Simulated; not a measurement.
Question: Li2Se (anti-fluorite, space group No. 225) is relaxed with PBEsol (plane waves, PAW). What lattice parameters of the conventional cell result?

Answer: a = 5.945 Å.

Question: Is it a metal or does it have a gap at this level?

Answer: A gap of 2.82 eV, indirect.

Measured, for comparison: a (Å) 6.002 [temperature not stated; as given in Syrotyuk, Shved, Condensed Matter Physics (2015), arXiv:1510.06546] against 5.945. The calculation is for a static lattice.

Space group Fm-3m (anti-fluorite). The PBEsol relaxation kept the symmetry of its start. Spin–orbit coupling is left out wherever it is not named.

Potentials: the later of the program's two PAW sets.
